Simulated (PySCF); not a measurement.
# PH3 (phosphine): M06-2X/6-31G

What is the vertical ionisation energy of PH3 (phosphine) at M06-2X/6-31G? Input form: a Python script.

The calculation is run with PySCF 2.14.0.

5 further runs of the same task are left out: 5 set aside as unsound or not needed.

**What was measured.**

From NIST CCCBDB, for the gas: dipole moment 0.58 D.

How close the calculation comes is told below.

## Step 1: The system as given

PH3 has 4 atoms, charge 0, and is taken as a singlet. SMILES: `P`. The shape is that of a PBE0-D4/def2-TZVP optimisation.

Bond lengths: P1–H2 1.420 Å, P1–H3 1.420 Å, P1–H4 1.420 Å. Angles: H2–P1–H3 93.1°, H2–P1–H4 93.1°, H3–P1–H4 93.1°.

## Step 2: A single-point energy at M06-2X/6-31G

The input, input.xyz:

```xyz
4
H3P
P      0.346000    -0.326500    -0.332800
H      0.630900    -0.034000     1.027000
H     -1.005500    -0.663000    -0.057200
H      0.028700     1.023500    -0.636900
```

The input, calc.py:

```python
from pyscf import gto, dft

molecule = gto.M(
    atom='input.xyz',
    verbose=4,
    spin=0,
    max_memory=1860,
    basis='6-31g',
)

mf = dft.RKS(molecule)
mf.xc = 'm06-2x'
mf.conv_tol = 1e-10
mf.grids.level = 5
mf.kernel()
if not mf.converged:
    mf = mf.newton().run(mf.mo_coeff, mf.mo_occ)

etot = mf.e_tot
print('Final energy', etot)
```

Started as:

```sh
$ OMP_NUM_THREADS=1 python calc.py
```

What it wrote:

```text
PySCF version 2.14.0

[INPUT] num. atoms = 4
[INPUT] num. electrons = 18
[INPUT] charge = 0
[INPUT] spin (= nelec alpha-beta = 2S) = 0
[INPUT] symmetry False subgroup None
[INPUT] Mole.unit = angstrom
[INPUT] Symbol           X                Y                Z      unit          X                Y                Z       unit  Magmom
[INPUT]  1 P      0.346000000000  -0.326500000000  -0.332800000000 AA    0.653845239100  -0.616995579670  -0.628900854255 Bohr   0.0
[INPUT]  2 H      0.630900000000  -0.034000000000   1.027000000000 AA    1.192228211988  -0.064250688235   1.940748729928 Bohr   0.0
[INPUT]  3 H     -1.005500000000  -0.663000000000  -0.057200000000 AA   -1.900119618250  -1.252888420587  -0.108092334325 Bohr   0.0
[INPUT]  4 H      0.028700000000   1.023500000000  -0.636900000000 AA    0.054235139775   1.934134688492  -1.203566568735 Bohr   0.0

nuclear repulsion = 17.5426218499292
number of shells = 13
number of NR pGTOs = 58
number of NR cGTOs = 19
basis = 6-31g
ecp = {}

******** <class 'pyscf.dft.rks.RKS'> ********
method = RKS
initial guess = minao
damping factor = 0
level_shift factor = 0
DIIS = <class 'pyscf.scf.diis.CDIIS'>
diis_start_cycle = 1
diis_space = 8
diis_damp = 0
SCF conv_tol = 1e-10
SCF conv_tol_grad = None
SCF max_cycles = 50
direct_scf = True
direct_scf_tol = 1e-13
XC library pyscf.dft.libxc version 7.0.0
    S. Lehtola, C. Steigemann, M. J.T. Oliveira, and M. A.L. Marques.,  SoftwareX 7, 1–5 (2018)
XC functionals = m06-2x
    Y. Zhao and D. G. Truhlar.,  Theor. Chem. Acc. 120, 215 (2008)
    Y. Zhao and D. G. Truhlar.,  Theor. Chem. Acc. 120, 215 (2008)
radial grids:
    Treutler-Ahlrichs [JCP 102, 346 (1995); DOI:10.1063/1.469408] (M4) radial grids

becke partition: Becke, JCP 88, 2547 (1988); DOI:10.1063/1.454033
pruning grids: <function nwchem_prune>
grids dens level: 5
symmetrized grids: False
atomic radii adjust function: <function treutler_atomic_radii_adjust>
small_rho_cutoff = 0
Set gradient conv threshold to 1e-05
Initial guess from minao.
tot grids = 114208
init E= -342.885783318022
  HOMO = -0.305455956664907  LUMO = 0.0406036655438689  gap/eV = 9.41676
cycle= 1 E= -343.03656649907  delta_E= -0.151  |g|= 0.103  |ddm|=  1.5
  HOMO = -0.307858633215011  LUMO = 0.0813765914291566  gap/eV = 10.59163
cycle= 2 E= -343.042090940976  delta_E= -0.00552  |g|= 0.0436  |ddm|= 0.27
  HOMO = -0.323154649217416  LUMO = 0.0775785530807473  gap/eV = 10.90451
cycle= 3 E= -343.042801486431  delta_E= -0.000711  |g|= 0.00823  |ddm|= 0.0763
  HOMO = -0.319609071874269  LUMO = 0.0804117899483077  gap/eV = 10.88512
cycle= 4 E= -343.042831505126  delta_E= -3e-05  |g|= 0.00113  |ddm|= 0.0211
  HOMO = -0.319966121211681  LUMO = 0.0802193026921447  gap/eV = 10.88960
cycle= 5 E= -343.042832339829  delta_E= -8.35e-07  |g|= 8.65e-05  |ddm|= 0.00427
  HOMO = -0.319944777349869  LUMO = 0.0802256798493767  gap/eV = 10.88919
cycle= 6 E= -343.042832349239  delta_E= -9.41e-09  |g|= 7.93e-06  |ddm|= 0.000454
  HOMO = -0.319943833041578  LUMO = 0.080226245978691  gap/eV = 10.88918
cycle= 7 E= -343.042832349302  delta_E= -6.32e-11  |g|= 3.95e-07  |ddm|= 5.13e-05
  HOMO = -0.31994399675285  LUMO = 0.0802261380448839  gap/eV = 10.88918
Extra cycle  E= -343.042832349302  delta_E= 5.68e-14  |g|= 1.65e-07  |ddm|= 2.92e-06
converged SCF energy = -343.042832349302
Final energy -343.04283234930176
```

It took 3.6 s on 1 thread of Arm Neoverse N1, shared host; peak memory 0.18 GiB.

## Step 3: The doublet cation

The input, run.py:

```python
from pyscf import gto, dft

mol = gto.Mole()
mol.atom = '''
P      0.653845    -0.616996    -0.628901
H      1.192228    -0.064251     1.940749
H     -1.900120    -1.252888    -0.108092
H      0.054235     1.934135    -1.203567
'''
mol.spin = 1
mol.charge = 1
mol.basis = '6-31g'
mol.max_memory = 1860
mol.verbose = 3
mol.unit = 'bohr'
mol.build()

mf = dft.UKS(mol, xc='m06-2x')
mf.conv_tol = 1e-10
mf.grids.level = 5
mf.kernel()
if not mf.converged:
    mf = mf.newton().run(mf.mo_coeff, mf.mo_occ)

e_final = mf.e_tot
print('E(%s) = %.9f' % ('M06-2X', e_final))
```

Started as:

```sh
$ OMP_NUM_THREADS=1 python run.py
```

What it wrote:

```text
converged SCF energy = -342.660032889889  <S^2> = 0.75179451  2S+1 = 2.0017937
E(M06-2X) = -342.660032890
```

Run time: 6.6 s. Hardware: 1 thread of Arm Neoverse N1, shared host; peak memory 0.2 GiB.

## Step 4: Summary of results

Level: M06-2X/6-31G.

```
                                          quantity          value
                         singlet PH3: total energy  -343.04283 Eh
                        singlet PH3: dipole moment         1.41 D
                          singlet PH3: HOMO energy       -8.71 eV
                          singlet PH3: LUMO energy        2.18 eV
                        singlet PH3: HOMO–LUMO gap       10.89 eV
                      doublet cation: total energy  -342.66003 Eh
doublet cation: HOMO energy (highest over α and β)      -18.68 eV
 doublet cation: LUMO energy (lowest over α and β)      -12.21 eV
                              doublet cation: ⟨S²⟩          0.752
vertical ionisation energy (to the doublet cation)      10.417 eV
```

What this shows: The vertical ionisation energy comes to 10.42 eV (240 kcal/mol). The negative HOMO energy of the first species, 8.71 eV, lies 1.71 eV below that difference. At M06-2X/6-31G: Experiment gives 0.58 D for the dipole moment (NIST CCCBDB), so the computed value is 0.83 D (142 %) too high. Mulliken charges (doublet cation) run from +0.15 on H2 to +0.54 on P1.
